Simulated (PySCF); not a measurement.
# C2H5N: electronic structure in real space

For C2H5N, the scripts below compute its lowest excited states, localise its valence orbitals and analyse its density (charges, bond critical points, surface potential).

The runs use PySCF 2.14.0; levels as typed in each script, gas phase, geometry from GFN2-xTB.

### 1 Starting geometry

8 atoms, charge 0, spin multiplicity 1.

Bond lengths: C1–N2 1.444 Å, C1–C3 1.477 Å, C1–H4 1.081 Å, C1–H5 1.084 Å, N2–C3 1.444 Å, N2–H6 1.015 Å, C3–H7 1.081 Å, C3–H8 1.084 Å. Angles: N2–C1–C3 59.2°, N2–C1–H4 114.6°, N2–C1–H5 119.8°, C3–C1–H4 119.0°, C3–C1–H5 118.9°, H4–C1–H5 114.4°, C1–N2–C3 61.5°, C1–N2–H6 114.1°, C3–N2–H6 114.1°, C1–C3–N2 59.2°, C1–C3–H7 119.0°, C1–C3–H8 118.9°, N2–C3–H7 114.6°, N2–C3–H8 119.8°, H7–C3–H8 114.4°.

Coordinates:

```xyz
8

C     0.7387   -0.3903    0.0271
N    -0.0001    0.8346   -0.1692
C    -0.7386   -0.3903    0.0271
H     1.2629   -0.7460   -0.8492
H     1.2625   -0.5597    0.9612
H     0.0000    1.4531    0.6360
H    -1.2628   -0.7461   -0.8492
H    -1.2625   -0.5597    0.9612
```

### 2 Excited states (CAM-B3LYP/def2-svp)

input.py reads:

```python
import numpy as np
from pyscf import gto, scf, dft, tdscf
from pyscf.scf import atom_ks, atom_hf
from scipy.linalg import block_diag

def solve(mol, dm0=None, hcore=None):
    mf = (dft.UKS if mol.spin else dft.RKS)(mol, xc='camb3lyp')
    mf.grids.level = 3
    mf = mf.density_fit(auxbasis='def2-universal-jkfit')
    mf.conv_tol, mf.max_cycle = 1e-8, 80
    if hcore is not None:
        mf.get_hcore = lambda *args: hcore
    mf.kernel(dm0)
    if not mf.converged:
        mf = mf.newton().run(mf.mo_coeff, mf.mo_occ, max_cycle=30)
    assert mf.converged, 'SCF not converged'
    return mf

mol = gto.M(atom='''
C      0.73866    -0.39026     0.02705
N     -0.00005     0.83456    -0.16924
C     -0.73862    -0.39032     0.02705
H      1.26289    -0.74603    -0.84918
H      1.26253    -0.55966     0.96120
H     -0.00004     1.45313     0.63604
H     -1.26283    -0.74612    -0.84917
H     -1.26247    -0.55975     0.96121
''', basis='def2-svp', charge=0, spin=0, verbose=4)
mf = solve(mol)
td = mf.TDA()
td.nstates, td.singlet, td.conv_tol = 6, True, 1e-5
td.kernel()
td.analyze()
x, y = np.array([p[0] for p in td.xy]), np.array([p[1] + 0 * p[0] for p in td.xy])
f, mu = td.oscillator_strength(), td.transition_dipole()
nto = [td.get_nto(state=i + 1, verbose=4) for i in range(len(td.e))]
# spherically averaged free atoms, for the promolecule
atm = atom_ks.get_atm_nrks(mol, xc='camb3lyp')
pro = block_diag(*[(atm[a[0]][2] * atm[a[0]][3]) @ atm[a[0]][2].T for a in mol._atom])
np.savez('result.npz', e=td.e, f=f, ok=td.converged, w=[n[0] for n in nto], nto=[n[1] for n in nto], x=x, y=y, c=mf.mo_coeff, occ=mf.mo_occ, eps=mf.mo_energy, pro=pro, mu=mu)
```

Launch:

```
$ OMP_NUM_THREADS=1 python input.py
```

### 4 Localised orbitals (B3LYP/def2-tzvp)

input.py reads:

```python
import numpy as np
from pyscf import gto, scf, dft, lo
from pyscf.data.elements import chemcore

def solve(mol, dm0=None, hcore=None):
    mf = (dft.UKS if mol.spin else dft.RKS)(mol, xc='b3lyp')
    mf.grids.level = 3
    mf = mf.density_fit(auxbasis='def2-universal-jkfit')
    mf.conv_tol, mf.max_cycle = 1e-8, 80
    if hcore is not None:
        mf.get_hcore = lambda *args: hcore
    mf.kernel(dm0)
    if not mf.converged:
        mf = mf.newton().run(mf.mo_coeff, mf.mo_occ, max_cycle=30)
    assert mf.converged, 'SCF not converged'
    return mf

mol = gto.M(atom='''
C      0.73866    -0.39026     0.02705
N     -0.00005     0.83456    -0.16924
C     -0.73862    -0.39032     0.02705
H      1.26289    -0.74603    -0.84918
H      1.26253    -0.55966     0.96120
H     -0.00004     1.45313     0.63604
H     -1.26283    -0.74612    -0.84917
H     -1.26247    -0.55975     0.96121
''', basis='def2-tzvp', charge=0, spin=0, verbose=4)
mf = solve(mol)
occ_all = mf.mo_coeff[:, mf.mo_occ > 0]
occ = occ_all[:, chemcore(mol):]
loc = lo.ibo.ibo(mol, occ, iaos=lo.iao.iao(mol, occ_all))
fock, s = mf.get_fock(), mf.get_ovlp()
ortho = lo.orth_ao(mol, 'meta_lowdin')
ortho = lo.vec_lowdin(lo.iao.iao(mol, occ_all), s)
labels = lo.iao.reference_mol(mol).ao_labels(fmt=None)
vir = lo.vvo.livvo(mol, occ_all, mf.mo_coeff[:, mf.mo_occ == 0])
both = np.hstack([loc, vir])
p = (ortho.T @ s @ both) ** 2
pop = np.array([p[[l[0] == a for l in labels]].sum(0) for a in range(mol.natm)])
spd = np.array([[p[[l[0] == a and l[2][-1] == k for l in labels]].sum(0) for k in 'spd'] for a in range(mol.natm)])
eps = np.einsum('pi,pq,qi->i', both, fock, both)
for i in np.argsort(eps):
    top = np.argsort(-pop[:, i])[:3]
    print('%3d %s %9.4f Eh ' % (i + 1, 'occ' if i < loc.shape[1] else 'vir', eps[i]), '  '.join('%s%d %.3f' % (mol.atom_symbol(a), a + 1, pop[a, i]) for a in top))
np.savez('result.npz', c=both, nocc=loc.shape[1], pop=pop, spd=spd, eps=eps, e=mf.e_tot)
```

### 6 Density, bond paths and surface potential (PBE0/aug-cc-pvdz)

input.py reads:

```python
import numpy as np
from pyscf import gto, scf, dft
from pyscf.scf import atom_ks, atom_hf
from scipy.linalg import block_diag

def solve(mol, dm0=None, hcore=None):
    mf = (dft.UKS if mol.spin else dft.RKS)(mol, xc='pbe0')
    mf.grids.level = 3
    mf = mf.density_fit(auxbasis='def2-universal-jkfit')
    mf.conv_tol, mf.max_cycle = 1e-8, 80
    if hcore is not None:
        mf.get_hcore = lambda *args: hcore
    mf.kernel(dm0)
    if not mf.converged:
        mf = mf.newton().run(mf.mo_coeff, mf.mo_occ, max_cycle=30)
    assert mf.converged, 'SCF not converged'
    return mf

mol = gto.M(atom='''
C      0.73866    -0.39026     0.02705
N     -0.00005     0.83456    -0.16924
C     -0.73862    -0.39032     0.02705
H      1.26289    -0.74603    -0.84918
H      1.26253    -0.55966     0.96120
H     -0.00004     1.45313     0.63604
H     -1.26283    -0.74612    -0.84917
H     -1.26247    -0.55975     0.96121
''', basis='aug-cc-pvdz', charge=0, spin=0, verbose=4)
mf = solve(mol)
mf.analyze()
# spherically averaged free atoms, for the promolecule
atm = atom_ks.get_atm_nrks(mol, xc='pbe0')
pro = block_diag(*[(atm[a[0]][2] * atm[a[0]][3]) @ atm[a[0]][2].T for a in mol._atom])
np.savez('result.npz', e=mf.e_tot, c=mf.mo_coeff, occ=mf.mo_occ, eps=mf.mo_energy, pro=pro, dip=mf.dip_moment(verbose=0), s2=mf.spin_square()[0])
```

(Steps that only read results are left out.)

**Question.** What will these runs give? Wanted: lowest singlet excitation; dipole moment; HOMO, LUMO.

The runs gave:

| quantity | value |
| --- | --- |
| lowest singlet excitation (CAM-B3LYP/def2-svp) | 7.11 eV |
| localised occupied orbitals above −45 eV (B3LYP/def2-tzvp) | 9 |
| dipole moment (PBE0/aug-cc-pvdz) | 1.57 D |
| HOMO, LUMO (PBE0/aug-cc-pvdz) | -7.07, 0.01 eV |

What this shows: At PBE0/aug-cc-pvdz: The highest Hirshfeld charge is on H6 (+0.12 e), the lowest on N2 (−0.20 e). A measured dipole moment of C2H5N is 1.89 D (NIST CCCBDB Release 22 (SRD 101), experimental dipoles); the calculated 1.57 D misses it by -0.32 D. The geometry is from GFN2-xTB, and vibration is left out. All values hold at the given geometry, in the gas phase.

**Sources of the measured values.**

From NIST CCCBDB Release 22 (SRD 101), experimental dipoles, for the gas of C2H5N: dipole moment 1.89 D.

Cost: 3 timed runs behind this (inputs of 8 atoms) took 8 to 55 s of wall time each, on one thread of Arm Neoverse V1. The hosts were shared with other jobs.
